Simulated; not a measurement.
# BH3F (doublet): correlated methods under varied settings at distance B1–H4 along a hydrogen transfer = 1.702 Å

What do other methods and options give for BH3F (doublet) at this geometry, and how long do they take?

Method: the settings change from run to run; program: unnamed code, Gaussian basis.

16 further runs of the same task are left out: 9 for a known fault of the program, 1 for a mislabelled method, 5 that didn't finish, 1 set aside as unsound or not needed.

**1. The system**

The geometry derives from fragments relaxed apart (PBE0/def2-TZVP) and kept rigid, so it is no stationary point. A hydrogen atom is moved between rigid fragments.

5 atoms, charge 0, spin multiplicity 2.

Atoms are counted from 1 here; the program's logs count them from 0.

Bond lengths: B1–H2 1.193 Å, B1–H3 1.193 Å, H4–F5 0.985 Å. Angles: H2–B1–H3 120.0°.

Geometry (Å):

```xyz
5

B    -1.57040    0.00000    0.00000
H    -2.16713    1.03357    0.00000
H    -2.16713   -1.03357    0.00000
H     0.13160    0.00000    0.00000
F     1.11660    0.00000    0.00000
```

**2. HF/STO-3G**

Input file in.yaml:

```yaml
crystal:
  periodic: [false, false, false]
  atoms:
    - {symbol: B, position_ang: [-1.570400, 0.000000, 0.000000]}
    - {symbol: H, position_ang: [-2.167133, 1.033571, 0.000000]}
    - {symbol: H, position_ang: [-2.167133, -1.033571, 0.000000]}
    - {symbol: H, position_ang: [0.131600, 0.000000, 0.000000]}
    - {symbol: F, position_ang: [1.116600, 0.000000, 0.000000]}
basis:
  gaussian: {orbitals: STO-3G, fitting: {mean_field: def2-universal-jkfit}}
magnetization: {spin_polarized: true, initial_magnetization: 1}
hamiltonian: {xc: hf}
scf: {lower_state_search: light}
output: {orbitals: {seedname: orbitals}}
```

Launch:

```bash
> dft run in.yaml --threads 1 --pin off --events-out ev --progress --plain --max-ram 2393MiB
```

Output:

```text
Functional definition: HF
  name "HF"
  cite "Fock, Z. Phys. 61, 126 (1930) doi:10.1007/BF01340294"
  parent pbe
  exchange = exact_x
  correlation = 0
206 factors; integrals over basis functions are off by at most 5.8e-3 eV
mean field evaluation 1: about -3370.9066 eV, gradient 1.5e1 eV
mean field evaluation 2: about -3373.3408 eV, gradient 4.0e0 eV
mean field evaluation 4: about -3373.5744 eV, gradient 5.9e-1 eV
mean field evaluation 8: about -3373.5831 eV, gradient 1.9e-5 eV
mean field -3373.58307620 eV, -123.9768913536 hartree, gradient 1.9e-5 eV, S^2 0.770970; 0 other end points of the search recorded, 0 dependent functions left out
reference -3373.58307620 eV, -123.9768913536 hartree; 9, 8 occupied and 4, 5 virtual orbitals, 206 factors
Total energy: -3373.58307620 eV, -123.9768913536 hartree
```

It took 0.06 s on 1 thread of AMD EPYC 9R45, shared host.

From the report: ⟨S²⟩ of the determinant 0.771 (pure doublet: 0.75).

**3. CCSD on UHF/6-31++G****

Changes to in.yaml since step 2:

```diff
@@ -9,6 +9,4 @@
 basis:
-  gaussian: {orbitals: STO-3G, fitting: {mean_field: def2-universal-jkfit}}
+  gaussian: {orbitals: "6-31++G**", point_charges: [{charge: -1.00, position_ang: [5.231, -0.591, -0.151]}]}
 magnetization: {spin_polarized: true, initial_magnetization: 1}
-hamiltonian: {xc: hf}
-scf: {lower_state_search: light}
-output: {orbitals: {seedname: orbitals}}
+correlation: {method: ccsd, electrons: valence}
```

Launched as before.

Output:

```text
Functional definition: HF
  name "HF"
  cite "Fock, Z. Phys. 61, 126 (1930) doi:10.1007/BF01340294"
  parent pbe
  exchange = exact_x
  correlation = 0
492 factors; integrals over basis functions are off by at most 1.0e-3 eV
mean field evaluation 1: about -3419.9758 eV, gradient 1.9e1 eV
mean field evaluation 2: about -3419.9909 eV, gradient 1.9e1 eV
mean field evaluation 4: about -3421.8303 eV, gradient 2.3e0 eV
mean field evaluation 8: about -3421.9063 eV, gradient 2.7e-1 eV
mean field evaluation 16: about -3421.3388 eV, gradient 1.2e1 eV
mean field evaluation 32: about -3419.6627 eV, gradient 3.3e-2 eV
mean field evaluation 64: about -3419.6294 eV, gradient 1.4e-1 eV
mean field -3421.90784147 eV, -125.7527937218 hartree, gradient 3.6e-6 eV, S^2 0.757876; 1 other end points of the search recorded, 0 dependent functions left out
determinant -3421.90784147 eV, -125.7527937218 hartree, with singles and doubles -3429.76164924 eV, -126.0414158335 hartree
determinant -3419.66274978 eV, -125.6702881237 hartree, with singles and doubles -3427.73464990 eV, -125.9669249819 hartree
2 core orbitals not correlated: weight in the atoms' cores, before any rotation towards them, 1.000 or more for the frozen orbitals, at most 0.000 for the correlated occupied ones
reference -3421.90784147 eV, -125.7527937218 hartree; 7, 6 occupied and 47, 48 virtual orbitals, 492 factors
second order -7.30789625 eV of doubles, -0.00000000 eV of singles
cycle   1  -7.82487951 eV  change   -2.9e-1 eV  update   2.4e-2
cycle   2  -7.84841257 eV  change   -2.4e-2 eV  update   6.1e-3
cycle   3  -7.84967064 eV  change   -1.3e-3 eV  update   3.4e-3
cycle   4  -7.85150885 eV  change   -1.8e-3 eV  update   9.2e-4
cycle   5  -7.85179628 eV  change   -2.9e-4 eV  update   4.0e-4
cycle   6  -7.85179124 eV  change    5.0e-6 eV  update   1.4e-4
cycle   7  -7.85182854 eV  change   -3.7e-5 eV  update   5.4e-5
cycle   8  -7.85184547 eV  change   -1.7e-5 eV  update   2.1e-5
cycle   9  -7.85184545 eV  change    2.0e-8 eV  update   8.7e-6
Total energy: -3429.75968692 eV, -126.0413437198 hartree
```

It took 0.96 s on 1 thread of AMD EPYC 9R45, shared host.

From the report: ⟨S²⟩ of the determinant 0.758 (pure doublet: 0.75); correlation -7.8518 eV; T1 0.015; largest double amplitude 0.03.

**4. MP2 on UHF/6-31G**

Changes to in.yaml since step 3:

```diff
@@ -9,4 +9,6 @@
 basis:
-  gaussian: {orbitals: "6-31++G**", point_charges: [{charge: -1.00, position_ang: [5.231, -0.591, -0.151]}]}
+  gaussian: {orbitals: 6-31G, fitting: {mean_field: def2-universal-jkfit}}
 magnetization: {spin_polarized: true, initial_magnetization: 1}
-correlation: {method: ccsd, electrons: valence}
+correlation: {method: mp2, electrons: outside_noble_gas}
+accuracy: high
+output: {forces: true}
```

Same command.

Output:

```text
Functional definition: HF
  name "HF"
  cite "Fock, Z. Phys. 61, 126 (1930) doi:10.1007/BF01340294"
  parent pbe
  exchange = exact_x
  correlation = 0
206 factors; integrals over basis functions are off by at most 5.0e-2 eV
mean field evaluation 1: about -3418.9108 eV, gradient 1.9e1 eV
mean field evaluation 2: about -3420.4036 eV, gradient 1.1e1 eV
mean field evaluation 4: about -3420.8387 eV, gradient 6.8e-1 eV
mean field evaluation 8: about -3420.8485 eV, gradient 8.1e-8 eV
mean field -3420.84850126 eV, -125.7138636870 hartree, gradient 8.1e-8 eV, S^2 0.758091; 0 other end points of the search recorded, 0 dependent functions left out
2 core orbitals not correlated: weight in the atoms' cores, before any rotation towards them, 1.000 or more for the frozen orbitals, at most 0.000 for the correlated occupied ones
reference -3420.84850126 eV, -125.7138636870 hartree; 7, 6 occupied and 15, 16 virtual orbitals, 206 factors
second order -4.68399564 eV of doubles, -0.00000000 eV of singles
the calculation of the forces begins
Total energy: -3425.53249690 eV, -125.8859973519 hartree
Atom 0 at    -1.570400     0.000000     0.000000 Å, force    -1.662513     0.000000     0.000000 eV/Å
Atom 1 at    -2.167133     1.033571     0.000000 Å, force     0.424760     0.235972     0.000000 eV/Å
Atom 2 at    -2.167133    -1.033571     0.000000 Å, force     0.424760    -0.235972    -0.000000 eV/Å
Atom 3 at     0.131600     0.000000     0.000000 Å, force     0.820453     0.000000    -0.000000 eV/Å
Atom 4 at     1.116600     0.000000     0.000000 Å, force    -0.007461     0.000000     0.000000 eV/Å
Dipole moment:    -0.653134     0.000000    -0.000000 e Å
```

Wall time 0.09 s (1 thread of AMD EPYC 9R45, shared host).

From the report: ⟨S²⟩ of the determinant 0.758 (pure doublet: 0.75).

**5. CCSD(T) on ROHF/cc-pVDZ**

Changes to in.yaml since step 4:

```diff
@@ -9,6 +9,6 @@
 basis:
-  gaussian: {orbitals: 6-31G, fitting: {mean_field: def2-universal-jkfit}}
-magnetization: {spin_polarized: true, initial_magnetization: 1}
-correlation: {method: mp2, electrons: outside_noble_gas}
-accuracy: high
+  gaussian: {orbitals: cc-pVDZ}
+magnetization: {spin_polarized: false, initial_magnetization: 1}
+correlation: {method: ccsd_t, electrons: valence}
+scf: {lower_state_search: off}
 output: {forces: true}
```

Same command.

Output:

```text
Functional definition: HF
  name "HF"
  cite "Fock, Z. Phys. 61, 126 (1930) doi:10.1007/BF01340294"
  parent pbe
  exchange = exact_x
  correlation = 0
these checks for a lower state are left out or cut short: starts, cluster_reference, orbital_swaps, neighbouring_geometries, increment
388 factors; integrals over basis functions are off by at most 1.7e-3 eV
mean field evaluation 1: about -3420.0993 eV, gradient 2.6e1 eV
mean field evaluation 2: about -3420.1177 eV, gradient 2.6e1 eV
mean field evaluation 4: about -3422.0244 eV, gradient 2.1e0 eV
mean field evaluation 8: about -3422.0673 eV, gradient 9.2e-2 eV
mean field -3422.06744872 eV, -125.7586591799 hartree, gradient 3.1e-6 eV, S^2 0.750000; 0 other end points of the search recorded, 0 dependent functions left out
2 core orbitals not correlated: weight in the atoms' cores, before any rotation towards them, 1.000 or more for the frozen orbitals, at most 0.000 for the correlated occupied ones
reference -3422.06744872 eV, -125.7586591799 hartree; 7, 6 occupied and 34, 35 virtual orbitals, 388 factors
second order -7.54597607 eV of doubles, -0.03759665 eV of singles
cycle   1  -7.97382783 eV  change   -3.9e-1 eV  update   6.2e-2
cycle   2  -8.19295127 eV  change   -2.2e-1 eV  update   2.0e-2
cycle   3  -8.24669454 eV  change   -5.4e-2 eV  update   1.2e-2
cycle   4  -8.24609863 eV  change    6.0e-4 eV  update   4.0e-3
cycle   5  -8.24537170 eV  change    7.3e-4 eV  update   1.7e-3
cycle   6  -8.24565758 eV  change   -2.9e-4 eV  update   5.7e-4
cycle   7  -8.24561294 eV  change    4.5e-5 eV  update   1.9e-4
cycle   8  -8.24558297 eV  change    3.0e-5 eV  update   7.2e-5
cycle   9  -8.24560012 eV  change   -1.7e-5 eV  update   3.0e-5
cycle  10  -8.24560598 eV  change   -5.9e-6 eV  update   1.1e-5
cycle  11  -8.24560368 eV  change    2.3e-6 eV  update   4.5e-6
cycle  12  -8.24560378 eV  change   -1.0e-7 eV  update   1.7e-6
cycle  13  -8.24560415 eV  change   -3.8e-7 eV  update   5.9e-7
perturbative correction -0.10976202 eV, -0.0040336797 hartree
the calculation of the forces begins
mean field evaluation 16: about -3422.0275 eV, gradient 3.1e-1 eV
Total energy: -3430.42281489 eV, -126.0657132232 hartree
Atom 0 at    -1.570400     0.000000     0.000000 Å, force    -1.088145    -0.000000    -0.000000 eV/Å
Atom 1 at    -2.167133     1.033571     0.000000 Å, force     0.251378     0.534119    -0.000000 eV/Å
Atom 2 at    -2.167133    -1.033571     0.000000 Å, force     0.251378    -0.534119    -0.000000 eV/Å
Atom 3 at     0.131600     0.000000     0.000000 Å, force     1.784980     0.000000    -0.000000 eV/Å
Atom 4 at     1.116600     0.000000     0.000000 Å, force    -1.199592    -0.000000    -0.000000 eV/Å
Dipole moment:    -0.563402    -0.000000     0.000000 e Å
Checks for a lower state left out: starts, cluster_reference, orbital_swaps, neighbouring_geometries, increment
```

Wall time 1.6 s (1 thread of AMD EPYC 9R45, shared host).

From the report: correlation -8.3554 eV; T1 0.015; largest double amplitude 0.04.

**6. All runs side by side**

Where basis and cores are those of an earlier UCCSDT(Q)/cc-pVDZ run (-3430.4517 eV), and the state is the same kind, the miss against it is given.

| level | correlated | functions | energy (eV) | from UCCSDT(Q) (meV) | time |
| --- | --- | --- | --- | --- | --- |
| HF/STO-3G |  | 13 | -3373.5831 |  | 0.06 s |
| CCSD on UHF/6-31++G** (beside a point charge) | valence | 56 | -3429.7597 |  | 0.96 s |
| MP2 on UHF/6-31G | outside noble gas | 24 | -3425.5325 |  | 0.09 s |
| CCSD(T) on ROHF/cc-pVDZ | valence | 43 | -3430.4228 | 28.9 | 1.6 s |

**7. What came out**

```
quantity                           value
    runs                               4
quickest               HF/STO-3G, 0.06 s
 slowest  CCSD(T) on ROHF/cc-pVDZ, 1.6 s
```

What this shows: Total energies in different bases, with other cores or another treatment of relativity can't be set against each other. CCSD(T) on ROHF/cc-pVDZ took 27 times as long as HF/STO-3G; the jobs differ in more than the method.
